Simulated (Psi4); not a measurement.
# C4H6 (Bicyclo[1.1.0]butane): B3LYP/6-31G(d) (spherical functions)

Aim: the energy change on altering one bond length of C4H6 (Bicyclo[1.1.0]butane) at B3LYP/6-31G* (spherical functions), from 2 runs. 

Program for the calculation: Psi4 1.11.

4 further runs of the same task are left out: 1 that didn't finish, 3 set aside as unsound or not needed.

**Measured values to compare with.**

NIST CCCBDB quotes, for the gas: dipole moment 0.68 D.

The results are compared with them further down.

## (1) Starting point

C4H6: 10 atoms, total charge 0, spin state singlet. SMILES: `C1C2CC12`. Geometry: relaxed at PBE0-D4/def2-TZVP.

Bond lengths: C1–C2 1.489 Å, C2–C3 1.489 Å, C1–C4 1.489 Å, C2–C4 1.478 Å, C3–C4 1.489 Å, C1–H5 1.086 Å, C1–H6 1.091 Å, C2–H7 1.078 Å, C3–H8 1.091 Å, C3–H9 1.086 Å, C4–H10 1.078 Å. Some angles: C1–C2–C3 98.3°, C1–C2–C4 60.3°, C3–C2–C4 60.3°, C2–C1–C4 59.5°, C2–C3–C4 59.5°, C1–C4–C2 60.3°, C1–C4–C3 98.3°, C2–C4–C3 60.3°, C1–C2–H7 130.1°, C3–C2–H7 130.1°.

## (2) Energy and gradient at B3LYP/6-31G(d) (spherical functions)

File calc.in:

```
memory 1600 MB

molecule system {
  0 1
  C
  C 1 1.489282
  C 2 1.489277 1 98.33979
  C 2 1.477562 3 60.26038 1 48.61164
  H 1 1.086054 2 116.96331 4 106.90453
  H 1 1.090876 5 114.49055 2 -146.17489
  H 2 1.07762 4 129.71318 3 -119.37528
  H 3 1.090878 2 119.06915 7 -132.74394
  H 3 1.086054 8 114.49021 2 -145.41238
  H 4 1.077629 2 129.72603 7 -0.00017
  symmetry c1
}

set globals {
  basis                6-31G*
  reference            rks
  puream               true
  e_convergence        1e-09
  d_convergence        1e-08
  scf_type             pk
  dft_radial_points    99
  dft_spherical_points 590
}

e, wfn = gradient("b3lyp", return_wfn=True)
print_variables()
```

On the command line:

```
$ psi4 calc.in calc.out -n 1
```

calc.out:

```text
Psi4 1.11 release

gradient() will perform analytic gradient computation.

   => Loading Basis Set <=

    Name: 6-31G*
    Role: ORBITAL
    Keyword: BASIS

         ---------------------------------------------------------
                                   SCF
                              RKS Reference
                        1 Threads,   1525 MiB Core
         ---------------------------------------------------------

  ==> Geometry <==

    Molecular point group: c1
    Full point group: C1

    Geometry (in Angstrom), charge = 0, multiplicity = 1:

       Center              X                  Y                   Z               Mass
    ------------   -----------------  -----------------  -----------------  -----------------
         C            0.239309776705     0.581298981498    -0.986984519145    12.000000000000
         C            0.239309776705     0.581298981498     0.502297480855    12.000000000000
         C            0.239309776705    -0.892229360882     0.718307218904    12.000000000000
         C           -0.723217852465    -0.266939262929    -0.230656752109    12.000000000000
         H           -0.161865104398     1.462250964758    -1.479422950706     1.007825032230
         H            1.064245913027     0.103198318617    -1.516994495012     1.007825032230
         H            0.058903925841     1.385177604331     1.196918062991     1.007825032230
         H            1.064241455342    -1.485989441929     0.322136166682     1.007825032230
         H           -0.161849768564    -1.251671803618     1.661379559987     1.007825032230
         H           -1.800706891631    -0.253798196341    -0.219301379461     1.007825032230

  Running in c1 symmetry.

  Rotational constants: A =      0.58640  B =      0.31406  C =      0.28408 [cm^-1]
  Rotational constants: A =  17579.88870  B =   9415.21608  C =   8516.46734 [MHz]
  Nuclear repulsion =  116.967319342672866

  Charge       = 0
  Multiplicity = 1
  Electrons    = 30
  Nalpha       = 15
  Nbeta        = 15

  ==> Algorithm <==

  SCF Algorithm Type is PK.
  DIIS enabled.
  MOM disabled.
  Fractional occupation disabled.
  Guess Type is SAD.
  Energy threshold   = 1.00e-09
  Density threshold  = 1.00e-08
  Integral threshold = 1.00e-12

  ==> Primary Basis <==

  Basis Set: 6-31G*
    Blend: 6-31G*
    Number of shells: 36
    Number of basis functions: 68
    Number of Cartesian functions: 72
    Spherical Harmonics?: true
    Max angular momentum: 2

  ==> DFT Potential <==

   => LibXC <=

    Version 7.1.2

   => Composite Functional: B3LYP <=

    B3LYP Hyb-GGA Exchange-Correlation Functional

    Deriv               =              1
    GGA                 =           TRUE
    Meta                =          FALSE

    Exchange Hybrid     =           TRUE
    MP2 Hybrid          =          FALSE

   => Exchange Functionals <=

    0.0800   Slater exchange
    0.7200         Becke 88

   => Exact (HF) Exchange <=

    0.2000               HF

   => Correlation Functionals <=

    0.1900   Vosko, Wilk & Nusair (VWN5_RPA)
    0.8100   Lee, Yang & Parr

   => LibXC Density Thresholds  <==

    XC_HYB_GGA_XC_B3LYP:  1.00E-15

   => Molecular Quadrature <=

    Radial Scheme          =       TREUTLER
    Pruning Scheme         =           NONE
    Nuclear Scheme         =       TREUTLER

    Blocking Scheme        =         OCTREE
    BS radius alpha        =              1
    Pruning alpha          =              1
    Radial Points          =             99
    Spherical Points       =            590
    Total Points           =         545718
    Total Blocks           =           3911
    Max Points             =            256
    Max Functions          =             68
    Weights Tolerance      =       1.00E-15

  ==> Integral Setup <==

  Using in-core PK algorithm.
   Calculation information:
      Number of atoms:                  10
      Number of AO shells:              36
      Number of primitives:             84
      Number of atomic orbitals:        72
      Number of basis functions:        68

      Integral cutoff                 1.00e-12
      Number of threads:                 1

  Performing in-core PK
  Using 5506062 doubles for integral storage.
  We computed 221089 shell quartets total.
  Whereas there are 222111 unique shell quartets.

  ==> DiskJK: Disk-Based J/K Matrices <==

    J tasked:                  Yes
    K tasked:                  Yes
    wK tasked:                  No
    Memory [MiB]:              163
    Schwarz Cutoff:          1E-12

  Cached 50.0% of DFT collocation blocks in 0.499 [GiB].

  Minimum eigenvalue in the overlap matrix is 3.8884883915E-03.
  Reciprocal condition number of the overlap matrix is 6.6343765744E-04.
    Using symmetric orthogonalization.

  ==> Pre-Iterations <==

  SCF Guess: Superposition of Atomic Densities via on-the-fly atomic UHF (no occupation information).

   -------------------------
    Irrep   Nso     Nmo
   -------------------------
     A         68      68
   -------------------------
    Total      68      68
   -------------------------

  ==> Iterations <==

                        Total Energy        Delta E     RMS |[F,P]|

   @RKS iter SAD:  -155.83351661375045   -1.55834e+02   0.00000e+00
   @RKS iter   1:  -155.65176063100213    1.81756e-01   1.06034e-02 ADIIS/DIIS
   @RKS iter   2:  -155.50614731055518    1.45613e-01   1.33070e-02 ADIIS/DIIS
   @RKS iter   3:  -155.94448130226363   -4.38334e-01   4.76076e-04 ADIIS/DIIS
   @RKS iter   4:  -155.94479357823761   -3.12276e-04   2.71530e-04 ADIIS/DIIS
   @RKS iter   5:  -155.94494414422493   -1.50566e-04   8.45113e-05 DIIS
   @RKS iter   6:  -155.94496025776505   -1.61135e-05   9.31439e-06 DIIS
   @RKS iter   7:  -155.94496046742145   -2.09656e-07   1.30906e-06 DIIS
   @RKS iter   8:  -155.94496047177054   -4.34909e-09   9.65427e-08 DIIS
   @RKS iter   9:  -155.94496047179615   -2.56080e-11   1.75396e-08 DIIS
   @RKS iter  10:  -155.94496047179661   -4.54747e-13   1.21009e-08 DIIS
   @RKS iter  11:  -155.94496047179666   -5.68434e-14   1.90919e-09 DIIS
  Energy and wave function converged.

  ==> Post-Iterations <==

   Electrons on quadrature grid:
      Ntotal   =   30.0000012761 ; deviation = 1.276e-06

    Orbital Energies [Eh]
    ---------------------

    Doubly Occupied:

       1A    -10.186800     2A    -10.186498     3A    -10.185463
       4A    -10.185403     5A     -0.921416     6A     -0.682760
       7A     -0.572023     8A     -0.569050     9A     -0.514754
      10A     -0.428436    11A     -0.420911    12A     -0.363956
      13A     -0.319706    14A     -0.305892    15A     -0.240018

    Virtual:

      16A      0.105269    17A      0.106604    18A      0.134384
      19A      0.152298    20A      0.161491    21A      0.190403
      22A      0.200117    23A      0.200187    24A      0.257509
      25A      0.269005    26A      0.276125    27A      0.506566
      28A      0.532369    29A      0.535540    30A      0.562203
      31A      0.597414    32A      0.616297    33A      0.656996
      34A      0.680580    35A      0.706968    36A      0.707823
      37A      0.711739    38A      0.839860    39A      0.847133
      40A      0.875117    41A      0.919526    42A      0.936174
      43A      0.937851    44A      0.953109    45A      1.175404
      46A      1.210295    47A      1.238502    48A      1.498420
      49A      1.578101    50A      1.626404    51A      1.691644
      52A      1.724487    53A      1.834719    54A      1.836632
      55A      1.957029    56A      1.992759    57A      2.034648
      58A      2.182109    59A      2.223574    60A      2.357153
      61A      2.378976    62A      2.420251    63A      2.517684
      64A      2.594477    65A      2.621311    66A      2.681680
      67A      2.787671    68A      2.791123

    Final Occupation by Irrep:
              A
    DOCC [    15 ]
    NA   [    15 ]
    NB   [    15 ]

  @RKS Final Energy:  -155.94496047179666

   => Energetics <=

    Nuclear Repulsion Energy =            116.9673193426728659
    One-Electron Energy =                -439.7016611714909686
    Two-Electron Energy =                 186.2040661597152393
    DFT Exchange-Correlation Energy =     -19.4146848026937988
    Empirical Dispersion Energy =           0.0000000000000000
    VV10 Nonlocal Energy =                  0.0000000000000000
    Total Energy =                       -155.9449604717966622

Computation Completed

Properties will be evaluated at   0.000000,   0.000000,   0.000000 [a0]

Properties computed using the SCF density matrix

 Multipole Moments:

 ------------------------------------------------------------------------------------
     Multipole            Electronic (a.u.)      Nuclear  (a.u.)        Total (a.u.)
 ------------------------------------------------------------------------------------

 L = 1.  Multiply by 2.5417464519 to convert [e a0] to [Debye]
 Dipole X            :         -0.2879002            0.0590320           -0.2288682
 Dipole Y            :          0.1869963           -0.0382793            0.1487170
 Dipole Z            :          0.1615837           -0.0330786            0.1285051
 Magnitude           :                                                    0.3016802

 ------------------------------------------------------------------------------------

	total time  =         34 seconds =       0.57 minutes

         ------------------------------------------------------------
                                   SCF GRAD
         ------------------------------------------------------------

  ==> Geometry <==

    Molecular point group: c1
    Full point group: C1

    Geometry (in Angstrom), charge = 0, multiplicity = 1:

       Center              X                  Y                   Z               Mass
    ------------   -----------------  -----------------  -----------------  -----------------
         C            0.239309776705     0.581298981498    -0.986984519145    12.000000000000
         C            0.239309776705     0.581298981498     0.502297480855    12.000000000000
         C            0.239309776705    -0.892229360882     0.718307218904    12.000000000000
         C           -0.723217852465    -0.266939262929    -0.230656752109    12.000000000000
         H           -0.161865104398     1.462250964758    -1.479422950706     1.007825032230
         H            1.064245913027     0.103198318617    -1.516994495012     1.007825032230
         H            0.058903925841     1.385177604331     1.196918062991     1.007825032230
         H            1.064241455342    -1.485989441929     0.322136166682     1.007825032230
         H           -0.161849768564    -1.251671803618     1.661379559987     1.007825032230
         H           -1.800706891631    -0.253798196341    -0.219301379461     1.007825032230

  Nuclear repulsion =  116.967319342672866

  ==> Basis Set <==

  Basis Set: 6-31G*
    Blend: 6-31G*
    Number of shells: 36
    Number of basis functions: 68
    Number of Cartesian functions: 72
    Spherical Harmonics?: true
    Max angular momentum: 2

  ==> DirectJKGrad: Integral-Direct SCF Gradients <==

    Gradient:                    1
    J tasked:                  Yes
    K tasked:                  Yes
    wK tasked:                  No
    Integrals threads:           1
    Schwarz Cutoff:          1E-12

  ==> DFT Potential <==

   => LibXC <=

    Version 7.1.2

   => Composite Functional: B3LYP <=

    B3LYP Hyb-GGA Exchange-Correlation Functional

    Deriv               =              1
    GGA                 =           TRUE
    Meta                =          FALSE

    Exchange Hybrid     =           TRUE
    MP2 Hybrid          =          FALSE

   => Exchange Functionals <=

    0.0800   Slater exchange
    0.7200         Becke 88

   => Exact (HF) Exchange <=

    0.2000               HF

   => Correlation Functionals <=

    0.1900   Vosko, Wilk & Nusair (VWN5_RPA)
    0.8100   Lee, Yang & Parr

   => LibXC Density Thresholds  <==

    XC_HYB_GGA_XC_B3LYP:  1.00E-15

   => Molecular Quadrature <=

    Radial Scheme          =       TREUTLER
    Pruning Scheme         =           NONE
    Nuclear Scheme         =       TREUTLER

    Blocking Scheme        =         OCTREE
    BS radius alpha        =              1
    Pruning alpha          =              1
    Radial Points          =             99
    Spherical Points       =            590
    Total Points           =         545718
    Total Blocks           =           3911
    Max Points             =            256
    Max Functions          =             68
    Weights Tolerance      =       1.00E-15

  -Total Gradient:
     Atom            X                  Y                   Z
    ------   -----------------  -----------------  -----------------
       1       -0.001561105048    -0.002824475062     0.005310000955
       2       -0.004350527728    -0.006480570470    -0.005595453161
       3       -0.001564436112     0.004848461022    -0.003567816457
       4        0.007803269983     0.004244682705     0.003670388216
       5        0.000347273320    -0.001935200309     0.001801356636
       6       -0.001898551881     0.000187031030     0.002273920700
       7        0.000171068727    -0.001978242251    -0.001709957938
       8       -0.001898242465     0.002275821807    -0.000145265483
       9        0.000348152480     0.001502343859    -0.002175607495
      10        0.002602858360     0.000160303054     0.000138568414

	total time  =          7 seconds =       0.12 minutes

  Variable Map:
  ----------------------------------------------------------------------------
  "CURRENT ENERGY"              =>    -155.944960471797
  "CURRENT REFERENCE ENERGY"    =>    -155.944960471797
  "DD SOLVATION ENERGY"         =>       0.000000000000
  "DFT FUNCTIONAL TOTAL ENERGY" =>    -155.944960471797
  "DFT TOTAL ENERGY"            =>    -155.944960471797
  "DFT VV10 ENERGY"             =>       0.000000000000
  "DFT XC ENERGY"               =>     -19.414684802694
  "GRID ELECTRONS ALPHA"        =>      15.000000638037
  "GRID ELECTRONS BETA"         =>      15.000000638037
  "GRID ELECTRONS TOTAL"        =>      30.000001276074
  "NUCLEAR REPULSION ENERGY"    =>     116.967319342673
  "ONE-ELECTRON ENERGY"         =>    -439.701661171491
  "PCM POLARIZATION ENERGY"     =>       0.000000000000
  "PE ENERGY"                   =>       0.000000000000
  "SCF ITERATION ENERGY"        =>    -155.944960471797
  "SCF ITERATIONS"              =>      11.000000000000
  "SCF TOTAL ENERGY"            =>    -155.944960471797
  "TWO-ELECTRON ENERGY"         =>     186.204066159715
  "XC GRID RADIAL POINTS"       =>      99.000000000000
  "XC GRID SPHERICAL POINTS"    =>     590.000000000000
  "XC GRID TOTAL POINTS"        =>  545718.000000000000

  Array Variable Map:
  ----------------------------------------------------------------------------
  "CURRENT DIPOLE"              =>      -0.228868178366 ... 0.128505060449 1 by 3
  "CURRENT GRADIENT"            =>      -0.001561105048 ... 0.000138568414 10 by 3
  "DFT TOTAL GRADIENT"          =>      -0.001561105048 ... 0.000138568414 10 by 3
  "SCF DIPOLE"                  =>      -0.228868178366 ... 0.128505060449 1 by 3
  "SCF TOTAL ENERGIES"          =>    -155.833516613750 ... -155.944960471797 1 by 12
  "SCF TOTAL GRADIENT"          =>      -0.001561105048 ... 0.000138568414 10 by 3

    Psi4 run time: 0:00:41.34
```

It took 44 s on 1 thread of Intel Xeon Platinum 8259CL at 2.50GHz (Skylake/Cascade Lake), shared host; peak memory 0.8 GiB.

(Continued in part 2 of 2.)
